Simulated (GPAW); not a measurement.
# PBE/real-space grid (scalar-relativistic datasets) run of C2H3F (SMILES C=CF)

Aim: the charge distribution of C2H3F. The job is set up through an ASE script.

Program for the calculation: GPAW 26.7.0.

5 further runs of the same task are left out: 3 that didn't finish, 2 set aside as unsound or not needed.

**The experiment to reproduce.**

NIST CCCBDB quotes, for the gas: dipole moment 1.43 D.

The runs below are set against these values where they give the same quantity.

**1. Starting point**

The species is C2H3F (6 atoms), meant as a singlet with charge 0. SMILES: `C=CF`. The shape is that of a PBE0-D4/def2-TZVP optimisation.

Bond lengths: C1–C2 1.316 Å, C2–F3 1.336 Å, C1–H4 1.082 Å, C1–H5 1.081 Å, C2–H6 1.084 Å. Angles: C1–C2–F3 122.3°, C1–C2–H6 125.7°, F3–C2–H6 112.0°, C2–C1–H4 121.6°, C2–C1–H5 119.2°, H4–C1–H5 119.2°.

**2. Energy and one-electron properties at PBE/real-space grid (scalar-relativistic datasets)**

Input file mol_sp.py:

```python
import numpy as np
from ase import Atoms
from ase.units import Bohr, Debye
from gpaw import GPAW

# Geometry
positions_bohr = np.array(
              [[ -1.013271,   0.144375,  -0.836771],
               [  0.925966,  -0.030803,   0.711671],
               [  1.825853,  -2.253309,   1.503277],
               [ -1.972685,  -1.518017,  -1.543150],
               [ -1.663337,   1.991960,  -1.416728],
               [  1.976842,   1.544662,   1.494206]])
system = Atoms("CCFHHH", positions=positions_bohr * Bohr)
system.center(vacuum=4.5)

# GPAW settings
dft = GPAW(mode="fd", maxiter=150, h=0.18, xc="PBE", txt="-")
system.calc = dft

energy = system.get_potential_energy()
print(f"Energy                  {energy:.5f} eV")
forces = system.get_forces()
print("Forces (eV/Ang)")
for symbol, f in zip(system.symbols, forces):
    print(f'{symbol:2} {f[0]:9.4f} {f[1]:9.4f} {f[2]:9.4f}')
dipole = system.get_dipole_moment() / Debye
print(f"Dipole                  {np.linalg.norm(dipole):.3f} D")
homo, lumo = dft.get_homo_lumo()
print(f"HOMO                    {homo:.3f} eV")
print(f"LUMO = {lumo:.3f} eV")
print(f"Gap = {lumo - homo:.3f} eV")
```

Run with:

```
$ python mol_sp.py > mol_sp.log
```

What it wrote:

```text
[...]
Number of symmetries: 1
[...]
  Number of IBZ points: 1
[...]
Spin-components: 1 (collinear spins)
Bands:           15
[...]
  Valence electrons: 18.0
[...]
  Grid points: [60 64 60]
  Charge: 0.0  # |e|
[...]
    cutoffs:
[...]
occupation numbers:
  # Zero width
[...]
xc functional:
  name: PBE with 2 nearest neighbor stencil
[...]
|iter     |     time |      energy | eigst |  dens |
[...]
|iter:   1| 00:00:11 |  -35.515970 | +1.26 |       |
[...]
|iter:  13| 00:00:57 |  -32.477970c| -7.43c| -5.41c|
Converged in 13 steps
[...]
Energy contributions relative to reference atoms: (reference = -4806.807503)
Energy contributions:
  Kinetic:          35.177567
  Coulomb:         -38.382241
  Zero:              0.369829
  External:          0.000000
  Xc:              -29.643125
  Entropy:           0.000000
  Spinorbit:         0.000000
  ----------------------------
  Free energy:     -32.477970
  Extrapolated:    -32.477970
dipole moment: (-0.079962, 0.233332, -0.071614)  # |e|*Ang
Fermi level: -3.731
Eigenvalues  # (at kpt = [0.000, 0.000, 0.000])
| band index |      eig [eV] | occ [0-2] |
|------------|---------------|-----------|
|          0 |       -30.902 |     2.000 |
|          1 |       -19.172 |     2.000 |
|          2 |       -15.085 |     2.000 |
|          3 |       -13.115 |     2.000 |
|          4 |       -11.871 |     2.000 |
|          5 |       -11.206 |     2.000 |
|          6 |        -9.990 |     2.000 |
|          7 |        -8.871 |     2.000 |
|          8 |        -6.544 |     2.000 |
|          9 |        -0.917 |     0.000 |
|         10 |        -0.115 |     0.000 |
|         11 |         0.428 |     0.000 |
[...]
Gap: 5.627 eV
Transition (v -> c):
[...]
Forces (eV/Ang)
C    -0.3348    0.0327   -0.2630
C     0.0716    0.4665    0.0524
F     0.5122   -0.7259    0.2482
H    -0.1252   -0.1837   -0.0931
H    -0.0815    0.2067   -0.0797
H     0.1422    0.2133    0.1038
Dipole                  1.234 D
HOMO                    -6.544 eV
LUMO = -0.917 eV
Gap = 5.627 eV
```

Wall time 58 s (1 thread of Intel Xeon at 2.50GHz (Skylake/Cascade Lake), shared host); peak memory 0.59 GiB.

**3. Outcome**

At PBE/real-space grid (scalar-relativistic datasets):

| quantity | value |
| --- | --- |
| energy as printed (from the program's reference atoms) | -32.4780 eV |
| dipole moment | 1.23 D |
| HOMO energy | -6.54 eV |
| LUMO energy | -0.92 eV |
| HOMO–LUMO gap | 5.63 eV |

The measured dipole moment is 1.43 D (NIST CCCBDB); the computed value is 0.20 D (14 %) too low.
